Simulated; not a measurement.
# B2H2 (singlet): correlated methods under varied settings at distance B1–H3 = 0.973 Å, part 2 of 2

Gaussian basis; the settings change from run to run. Earlier steps stand in the parts before.

### 7 CASSCF(2,6)/cc-pVDZ

The input, in.yaml:

```yaml
crystal:
  periodic: [false, false, false]
  atoms:
    - {symbol: B, position_ang: [0.000000, 0.008227, 0.757911]}
    - {symbol: B, position_ang: [0.000000, 0.008227, -1.004553]}
    - {symbol: H, position_ang: [0.000000, 0.839268, 1.263974]}
    - {symbol: H, position_ang: [0.000000, -1.015758, 1.381467]}
basis:
  gaussian: {orbitals: cc-pVDZ, point_charges: [{charge: 0.50, position_ang: [4.030, -0.408, 0.335]}]}
correlation: {active_space: {window: {electrons: 2, orbitals: 6}}}
output: {forces: true}
```

Run with:

```sh
> dft run in.yaml --threads 1 --pin off --events-out ev --progress --plain --max-ram 2393MiB
```

Output:

```text
Functional definition: HF
  name "HF"
  cite "Fock, Z. Phys. 61, 126 (1930) doi:10.1007/BF01340294"
  parent pbe
  exchange = exact_x
  correlation = 0
350 factors; integrals over basis functions are off by at most 7.2e-4 eV
mean field evaluation 1: about -1368.3674 eV, gradient 1.2e1 eV
mean field evaluation 2: about -1368.3668 eV, gradient 1.2e1 eV
mean field evaluation 4: about -1369.1530 eV, gradient 7.4e-1 eV
mean field evaluation 8: about -1369.1599 eV, gradient 1.0e-2 eV
mean field evaluation 16: about -1368.1456 eV, gradient 6.5e0 eV
mean field -1369.15994192 eV, -50.3156998155 hartree, gradient 2.3e-6 eV, S^2 0.000000; 3 other end points of the search recorded, 0 dependent functions left out
reference -1369.15994192 eV, -50.3156998155 hartree; 6, 6 occupied and 32, 32 virtual orbitals, 350 factors
state -1370.41928814 eV, -50.3619799354 hartree
the calculation of the forces begins
Total energy: -1370.41928814 eV, -50.3619799354 hartree
Atom 0 at     0.000000     0.008227     0.757911 Å, force    -0.349789    -8.594838    -5.098525 eV/Å
Atom 1 at     0.000000     0.008227    -1.004553 Å, force     0.098344    -0.086200    -0.257095 eV/Å
Atom 2 at     0.000000     0.839268     1.263974 Å, force     0.084440     8.865470     5.411059 eV/Å
Atom 3 at     0.000000    -1.015758     1.381467 Å, force     0.104378    -0.168855    -0.032612 eV/Å
Dipole moment:    -0.088037     0.052301     0.392861 e Å
```

It took 5.5 s on 1 thread of Arm Neoverse N1, shared host.

From the report: 36 determinants; active occupations 1.84, 0.08, 0.07, 0.01, 0.00, 0.00.

### 8 CCSD(T) on RHF/6-31G

Changes to in.yaml since step 7:

```diff
@@ -8,4 +8,6 @@
 basis:
-  gaussian: {orbitals: cc-pVDZ, point_charges: [{charge: 0.50, position_ang: [4.030, -0.408, 0.335]}]}
-correlation: {active_space: {window: {electrons: 2, orbitals: 6}}}
+  gaussian: {orbitals: 6-31G}
+magnetization: {spin_polarized: false}
+correlation: {method: ccsd_t, electrons: outside_noble_gas}
+accuracy: high
 output: {forces: true}
```

Launched as before.

Output:

```text
Functional definition: HF
  name "HF"
  cite "Fock, Z. Phys. 61, 126 (1930) doi:10.1007/BF01340294"
  parent pbe
  exchange = exact_x
  correlation = 0
533 factors; integrals over basis functions are off by at most 2.8e-9 eV
mean field evaluation 1: about -1368.0654 eV, gradient 1.1e1 eV
mean field evaluation 2: about -1368.0618 eV, gradient 1.1e1 eV
mean field evaluation 4: about -1368.6618 eV, gradient 4.8e-1 eV
mean field evaluation 8: about -1368.6634 eV, gradient 3.7e-4 eV
mean field evaluation 16: about -1368.6682 eV, gradient 1.2e-1 eV
mean field evaluation 32: about -1365.7601 eV, gradient 6.2e0 eV
mean field evaluation 64: about -1365.8219 eV, gradient 4.3e0 eV
mean field evaluation 96: about -1365.9663 eV, gradient 6.3e-4 eV
mean field -1368.66340608 eV, -50.2974524601 hartree, gradient 4.1e-8 eV, S^2 0.000000; 5 other end points of the search recorded, 0 dependent functions left out; unrestricted orbitals would lower it
determinant -1368.66340608 eV, -50.2974524601 hartree, with singles and doubles -1371.76100225 eV, -50.4112870199 hartree
determinant -1365.96632617 eV, -50.1983366017 hartree, with singles and doubles -1369.74153069 eV, -50.3370728088 hartree
2 core orbitals not correlated: weight in the atoms' cores, before any rotation towards them, 1.000 or more for the frozen orbitals, at most 0.000 for the correlated occupied ones
reference -1368.66340608 eV, -50.2974524601 hartree; 4, 4 occupied and 16, 16 virtual orbitals, 533 factors
second order -2.17767420 eV of doubles, -0.00000000 eV of singles
cycle   1  -3.09728193 eV  change    3.1e-4 eV  update   2.4e-3
cycle   2  -3.09754962 eV  change   -2.7e-4 eV  update   2.0e-3
cycle   3  -3.09797257 eV  change   -4.2e-4 eV  update   1.1e-3
cycle   4  -3.09848279 eV  change   -5.1e-4 eV  update   5.8e-4
cycle   5  -3.09907952 eV  change   -6.0e-4 eV  update   1.7e-4
cycle   6  -3.09936606 eV  change   -2.9e-4 eV  update   5.2e-5
cycle   7  -3.09939203 eV  change   -2.6e-5 eV  update   1.9e-5
cycle   8  -3.09937028 eV  change    2.2e-5 eV  update   8.2e-6
cycle   9  -3.09936490 eV  change    5.4e-6 eV  update   2.0e-6
cycle  10  -3.09936428 eV  change    6.2e-7 eV  update   9.4e-7
cycle  11  -3.09936455 eV  change   -2.7e-7 eV  update   5.3e-7
cycle  12  -3.09936478 eV  change   -2.3e-7 eV  update   2.7e-7
cycle  13  -3.09936472 eV  change    6.7e-8 eV  update   1.2e-7
cycle  14  -3.09936477 eV  change   -4.8e-8 eV  update   5.7e-8
cycle  15  -3.09936472 eV  change    5.1e-8 eV  update   4.9e-8
cycle  16  -3.09936473 eV  change   -1.6e-8 eV  update   2.7e-8
cycle  17  -3.09936503 eV  change   -3.0e-7 eV  update   1.9e-7
cycle  18  -3.09936525 eV  change   -2.1e-7 eV  update   1.1e-7
cycle  19  -3.09936532 eV  change   -7.4e-8 eV  update   4.0e-8
cycle  20  -3.09936535 eV  change   -3.3e-8 eV  update   1.9e-8
cycle  21  -3.09936536 eV  change   -3.2e-9 eV  update   1.0e-8
cycle  22  -3.09936535 eV  change    3.8e-9 eV  update   5.4e-9
cycle  23  -3.09936535 eV  change    4.6e-9 eV  update   3.0e-9
cycle  24  -3.09936534 eV  change    2.8e-9 eV  update   1.6e-9
cycle  25  -3.09936534 eV  change    1.7e-9 eV  update  7.2e-10
cycle  26  -3.09936534 eV  change   3.3e-12 eV  update  1.9e-10
perturbative correction -0.05710195 eV, -0.0020984579 hartree
the calculation of the forces begins
mean field evaluation 128: about -1368.6634 eV, gradient 4.1e-8 eV
Total energy: -1371.81987337 eV, -50.4134504935 hartree
Atom 0 at     0.000000     0.008227     0.757911 Å, force     0.000000    -8.402741    -4.907281 eV/Å
Atom 1 at     0.000000     0.008227    -1.004553 Å, force    -0.000000    -0.086953    -0.551627 eV/Å
Atom 2 at     0.000000     0.839268     1.263974 Å, force    -0.000000     8.772045     5.394122 eV/Å
Atom 3 at     0.000000    -1.015758     1.381467 Å, force    -0.000000    -0.282351     0.064786 eV/Å
Dipole moment:     0.000000     0.039016     0.344631 e Å
```

It took 1.3 s on 1 thread of Arm Neoverse N1, shared host.

From the report: correlation -3.1565 eV; T1 0.011; largest double amplitude 0.11.

### 9 MP2 on UHF/6-31G

Changes to in.yaml since step 8:

```diff
@@ -9,5 +9,5 @@
   gaussian: {orbitals: 6-31G}
-magnetization: {spin_polarized: false}
-correlation: {method: ccsd_t, electrons: outside_noble_gas}
-accuracy: high
-output: {forces: true}
+magnetization: {spin_polarized: true, initial_magnetization: 0}
+hamiltonian: {pseudopotentials: {relativity: scalar}}
+correlation: {method: mp2, electrons: outside_noble_gas}
+scf: {lower_state_search: off}
```

The command is unchanged.

Output:

```text
Functional definition: HF
  name "HF"
  cite "Fock, Z. Phys. 61, 126 (1930) doi:10.1007/BF01340294"
  parent pbe
  exchange = exact_x
  correlation = 0
these checks for a lower state are left out or cut short: stability, starts, cluster_reference, orbital_swaps, neighbouring_geometries, increment
316 factors; integrals over basis functions are off by at most 2.6e-4 eV
mean field evaluation 1: about -1368.4220 eV, gradient 7.4e0 eV
mean field evaluation 2: about -1368.4184 eV, gradient 7.4e0 eV
mean field evaluation 4: about -1369.0183 eV, gradient 3.4e-1 eV
mean field evaluation 8: about -1369.0198 eV, gradient 1.9e-6 eV
mean field -1369.01984386 eV, -50.3105513069 hartree, gradient 1.2e-6 eV, S^2 0.000000; 0 other end points of the search recorded, 0 dependent functions left out
2 core orbitals not correlated: weight in the atoms' cores, before any rotation towards them, 1.000 or more for the frozen orbitals, at most 0.000 for the correlated occupied ones
reference -1369.01984386 eV, -50.3105513069 hartree; 4, 4 occupied and 16, 16 virtual orbitals, 316 factors
second order -2.17789897 eV of doubles, -0.00000000 eV of singles
Total energy: -1371.19774283 eV, -50.3905876177 hartree
Relativity: scalar
Checks for a lower state left out: stability, starts, cluster_reference, orbital_swaps, neighbouring_geometries, increment
```

It took 0.18 s on 1 thread of Arm Neoverse N1, shared host.

From the report: ⟨S²⟩ of the determinant 0.000 (pure singlet: 0.00).

### 10 NEVPT4(SD)(4,3)/6-31G

The input, in.yaml:

```yaml
crystal:
  periodic: [false, false, false]
  atoms:
    - {symbol: B, position_ang: [0.000000, 0.008227, 0.757911]}
    - {symbol: B, position_ang: [0.000000, 0.008227, -1.004553]}
    - {symbol: H, position_ang: [0.000000, 0.839268, 1.263974]}
    - {symbol: H, position_ang: [0.000000, -1.015758, 1.381467]}
basis:
  gaussian: {orbitals: 6-31G}
correlation: {method: fic_nevpt4_sd, electrons: valence, active_space: {window: {electrons: 4, orbitals: 3}, states: [{multiplicity: 1, weights: [0.5, 1, 1]}]}}
scf: {lower_state_search: light}
```

Launched as before.

Output:

```text
Functional definition: HF
  name "HF"
  cite "Fock, Z. Phys. 61, 126 (1930) doi:10.1007/BF01340294"
  parent pbe
  exchange = exact_x
  correlation = 0
501 factors; integrals over basis functions are off by at most 1.7e-7 eV
mean field evaluation 1: about -1368.0654 eV, gradient 1.1e1 eV
mean field evaluation 2: about -1368.0618 eV, gradient 1.1e1 eV
mean field evaluation 4: about -1368.6618 eV, gradient 4.8e-1 eV
mean field evaluation 8: about -1368.6634 eV, gradient 3.7e-4 eV
mean field evaluation 16: about -1365.9663 eV, gradient 2.4e-5 eV
mean field evaluation 32: about -1366.2027 eV, gradient 1.7e0 eV
mean field -1368.66340607 eV, -50.2974524598 hartree, gradient 4.5e-6 eV, S^2 0.000000; 5 other end points of the search recorded, 0 dependent functions left out; unrestricted orbitals would lower it
reference -1368.66340607 eV, -50.2974524598 hartree; 6, 6 occupied and 16, 16 virtual orbitals, 501 factors
state -1368.79507387 eV, -50.3022911622 hartree
state -1368.02246211 eV, -50.2738982035 hartree
state -1366.37913806 eV, -50.2135071587 hartree
state -1368.79507387 eV, -50.3022911622 hartree; corrected -1371.62222084 eV, -50.4061868968 hartree
state -1368.02246211 eV, -50.2738982035 hartree; corrected -1370.97596596 eV, -50.3824374680 hartree
state -1366.37913806 eV, -50.2135071587 hartree; corrected -1369.56395562 eV, -50.3305470452 hartree
Total energy: -1370.54041280 eV, -50.3664311846 hartree
```

Run time: 0.91 s. Hardware: 1 thread of Arm Neoverse N1, shared host.

From the report: 5 determinants; active occupations (of the averaged states) 1.96, 1.20, 0.84.

### 11 All runs side by side

Where basis and cores are those of an earlier FCI/6-31G run (-1371.8453 eV), and the state is the same kind, the miss against it is given. † marks a result that the program doubts.

```csv
level,correlated,functions,energy (eV),from FCI (meV),time
CCSD on RHF/6-31G*,all,34,-1373.6240,,1.4 s
CISD/def2-mTZVP,outside noble gas,44,-1373.6051,,1.2 s
CCSDT on RHF/6-31G,outside noble gas,22,-1371.8389,6.4,1.2 s
"NEVPT4(SD)(4,6)/6-31G †",outside noble gas,22,-1371.7829,62.4,3.7 s
"MRCISD+Q(4,3)/6-31G",outside noble gas,22,-1371.8317,13.6,1 s
"CASSCF(2,6)/cc-pVDZ (beside a point charge)",,38,-1370.4193,,5.5 s
CCSD(T) on RHF/6-31G,outside noble gas,22,-1371.8199,25.4,1.3 s
MP2 on UHF/6-31G (relativity set),outside noble gas,22,-1371.1977,,0.18 s
"NEVPT4(SD)(4,3)/6-31G (mean of several states)",valence,22,-1370.5404,,0.91 s
```

### 12 Summary of results

The summary covers parts 1 to 2.

| quantity | value |
| --- | --- |
| runs | 9 |
| quickest | MP2 on UHF/6-31G (relativity set), 0.18 s |
| slowest | CASSCF(2,6)/cc-pVDZ (beside a point charge), 5.5 s |

Total energies in different bases, with other cores or another treatment of relativity can't be set against each other. CASSCF(2,6)/cc-pVDZ (beside a point charge) took 31 times as long as MP2 on UHF/6-31G (relativity set); the jobs differ in more than the method. Among the correlated runs with a miss given, it spans +6 to +62 meV.
